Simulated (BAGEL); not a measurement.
# B3LYP/def2-SVPD (density fitting with cc-pvqz-jkfit) run of C2H3N (isocyanomethane)

What is the energy change on altering one bond length of C2H3N (isocyanomethane) at B3LYP/def2-SVPD (density fitting with cc-pvqz-jkfit)? 

The results are computed with BAGEL 1.2.2.

1 further run of the same task is left out (it didn't finish).

**What was measured.**

NIST CCCBDB quotes, for the gas: dipole moment 3.85 D.

The results are compared with them further down.

**1. The structure to begin with**

The species is C2H3N (6 atoms), meant as a singlet with charge 0. SMILES: `[C-]#[N+]C`. The coordinates come from a PBE0-D4/def2-TZVP relaxation.

Bond lengths: C1–N2 1.164 Å, N2–C3 1.409 Å, C3–H4 1.091 Å, C3–H5 1.091 Å, C3–H6 1.091 Å. Angles: C1–N2–C3 180.0°, N2–C3–H4 109.9°, N2–C3–H5 109.9°, N2–C3–H6 109.9°, H4–C3–H5 109.1°, H4–C3–H6 109.1°, H5–C3–H6 109.1°.

**2. A single-point energy at B3LYP/def2-SVPD (density fitting with cc-pvqz-jkfit)**

Contents of calc.json:

```json
{ "bagel": [

{
  "title": "molecule",
  "basis": "def2-svpd.json",
  "df_basis": "cc-pvqz-jkfit",
  "angstrom": true,
  "geometry": [
    { "atom": "C", "xyz": [    0.799440,   -1.723200,    0.884040 ] },
    { "atom": "N", "xyz": [    0.355210,   -0.765800,    0.392860 ] },
    { "atom": "C", "xyz": [   -0.182520,    0.393390,   -0.201820 ] },
    { "atom": "H", "xyz": [   -1.130780,    0.156250,   -0.686030 ] },
    { "atom": "H", "xyz": [    0.510850,    0.783150,   -0.948300 ] },
    { "atom": "H", "xyz": [   -0.352210,    1.156210,    0.559240 ] }
  ]
},
{ "title": "ks", "xc_func": "b3lyp" },
{ "title": "print", "file": "orbitals.molden", "orbitals": true }

]}
```

The basis set def2-SVPD is read from a file made from the Basis Set Exchange's data (not shown).

Started as:

```console
$ BAGEL_NUM_THREADS=1 BAGEL calc.json > calc.out
```

Standard output:

```text
* using 1 threads per process

  ===============================================================
  ===============================================================

  *** Geometry ***

  { "atom" : "C", "xyz" : [      1.510723,     -3.256376,      1.670593 ] },
  { "atom" : "N", "xyz" : [      0.671250,     -1.447152,      0.742398 ] },
  { "atom" : "C", "xyz" : [     -0.344913,      0.743399,     -0.381385 ] },
  { "atom" : "H", "xyz" : [     -2.136865,      0.295270,     -1.296409 ] },
  { "atom" : "H", "xyz" : [      0.965367,      1.479939,     -1.792027 ] },
  { "atom" : "H", "xyz" : [     -0.665580,      2.184920,      1.056810 ] },

  Number of auxiliary basis functions:      471

  Since a DF basis is specified, we compute 2- and 3-index integrals:
    o Being stored without compression. Storage requirement is 0.027 GB

  Number of basis functions:       84
  Number of electrons      :       22

    * METHOD: MOLECULE                             0.19

  *** Kohn-Sham DFT ***

    * Removing 9431 points whose weight is below 1.00e-10
    * Grid points: 80005

  === Nuclear Repulsion ===
    60.3515969150

       - DIIS with orbital gradients will be used.

  === KS iteration (b3lyp / def2-svpd.json) ===
      0       -111.92745438          0.13479423           0.21
      1       -114.28263527          0.14821196           0.21
      2       -117.20399411          0.14851879           0.21
      3       -129.01314177          0.10605208           0.21
      4       -132.12178468          0.03988607           0.21
      5       -132.51980093          0.01892602           0.21
      6       -132.56565999          0.01548771           0.21
      7       -132.58294153          0.01167186           0.21
      8       -132.57503814          0.01352829           0.21
      9       -132.62693443          0.00056160           0.21
     10       -132.62703744          0.00007565           0.21
     11       -132.62703937          0.00000643           0.21
     12       -132.62703939          0.00000090           0.21
     13       -132.62703939          0.00000015           0.21
     14       -132.62703939          0.00000002           0.21
     15       -132.62703939          0.00000000           0.21
    * SCF iteration converged.

    * Permanent dipole moment:
           (    0.585062,    -1.261129,     0.646991) a.u.

    * METHOD: KS                                   3.73

    * METHOD: PRINT                                0.02

  ===============================================================
```

Run time: 4.2 s. Hardware: 1 thread of Arm Neoverse V1, shared host; peak memory 0.32 GiB.

**3. The distorted shape**

Contents of job.json:

```json
{ "bagel" : [

{
  "title" : "molecule",
  "basis" : "def2-svpd.json",
  "df_basis" : "cc-pvqz-jkfit",
  "angstrom" : true,
  "geometry" : [
    { "atom" : "C", "xyz" : [    1.083946,   -1.652051,    1.029317 ] },
    { "atom" : "N", "xyz" : [    0.639716,   -0.694651,    0.538137 ] },
    { "atom" : "C", "xyz" : [    0.101986,    0.464539,   -0.056543 ] },
    { "atom" : "H", "xyz" : [   -1.130780,    0.156250,   -0.686030 ] },
    { "atom" : "H", "xyz" : [    0.795356,    0.854299,   -0.803023 ] },
    { "atom" : "H", "xyz" : [   -0.067704,    1.227359,    0.704517 ] }
  ]
},
{
  "title" : "ks",
  "xc_func" : "b3lyp"
},
{
  "title" : "print",
  "file" : "orbitals.molden",
  "orbitals" : true
}

]}
```

The basis set def2-SVPD is read from a file made from the Basis Set Exchange's data (not shown).

Started as:

```console
$ BAGEL_NUM_THREADS=1 BAGEL job.json > job.out
```

Standard output:

```text
* using 1 threads per process

  ===============================================================
  ===============================================================

  *** Geometry ***

  { "atom" : "C", "xyz" : [      2.048361,     -3.121924,      1.945127 ] },
  { "atom" : "N", "xyz" : [      1.208888,     -1.312700,      1.016932 ] },
  { "atom" : "C", "xyz" : [      0.192726,      0.877851,     -0.106851 ] },
  { "atom" : "H", "xyz" : [     -2.136865,      0.295270,     -1.296409 ] },
  { "atom" : "H", "xyz" : [      1.503005,      1.614391,     -1.517494 ] },
  { "atom" : "H", "xyz" : [     -0.127942,      2.319372,      1.331344 ] },

  Number of auxiliary basis functions:      471

  Since a DF basis is specified, we compute 2- and 3-index integrals:
    o Being stored without compression. Storage requirement is 0.027 GB

  Number of basis functions:       84
  Number of electrons      :       22

    * METHOD: MOLECULE                             0.19

  *** Kohn-Sham DFT ***

    * Removing 9042 points whose weight is below 1.00e-10
    * Grid points: 80394

  === Nuclear Repulsion ===
    59.3316343111

       - DIIS with orbital gradients will be used.

  === KS iteration (b3lyp / def2-svpd.json) ===
      0       -111.92066418          0.13353336           0.20
      1       -113.91788106          0.14155785           0.21
      2       -116.76628685          0.14466049           0.20
      3       -127.52432288          0.11729391           0.20
      4       -129.97436094          0.06411390           0.20
      5       -131.75636820          0.05086709           0.20
      6       -132.36164791          0.02617702           0.21
      7       -132.57665465          0.00634647           0.20
      8       -132.58511248          0.00442036           0.21
      9       -132.59057451          0.00189357           0.20
     10       -132.59153216          0.00097861           0.21
     11       -132.59179512          0.00008055           0.21
     12       -132.59179706          0.00000638           0.21
     13       -132.59179708          0.00000265           0.21
     14       -132.59179708          0.00000089           0.21
     15       -132.59179708          0.00000019           0.21
     16       -132.59179708          0.00000006           0.21
     17       -132.59179708          0.00000007           0.21
     18       -132.59179708          0.00000002           0.21
     19       -132.59179708          0.00000000           0.21
    * SCF iteration converged.

    * Permanent dipole moment:
           (    0.516436,    -1.229004,     0.599752) a.u.

    * METHOD: KS                                   4.46

    * METHOD: PRINT                                0.02

  ===============================================================
```

Run time: 4.8 s. Hardware: 1 thread of Arm Neoverse V1, shared host; peak memory 0.32 GiB.

**4. What came out**

Level: B3LYP/def2-SVPD (density fitting with cc-pvqz-jkfit).

```
                                                         quantity          value
                                        first shape: total energy  -132.62704 Eh
                                       first shape: dipole moment         3.90 D
                                         first shape: HOMO energy       -8.34 eV
                                         first shape: LUMO energy        0.17 eV
                                       first shape: HOMO–LUMO gap        8.51 eV
                                    distorted shape: total energy  -132.59180 Eh
                                   distorted shape: dipole moment         3.72 D
                                     distorted shape: HOMO energy       -8.42 eV
                                     distorted shape: LUMO energy       -0.74 eV
                                   distorted shape: HOMO–LUMO gap        7.68 eV
energy change with the C3–H4 bond stretched from 1.091 to 1.418 Å       0.959 eV
```

With the C3–H4 bond stretched from 1.091 to 1.418 Å the energy rises by 0.96 eV (92.5 kJ/mol). The first shape isn't relaxed at this level, so the change isn't measured from a minimum. Experiment gives 3.85 D for the dipole moment (NIST CCCBDB), so the computed value is 0.05 D (1.2 %) too high.
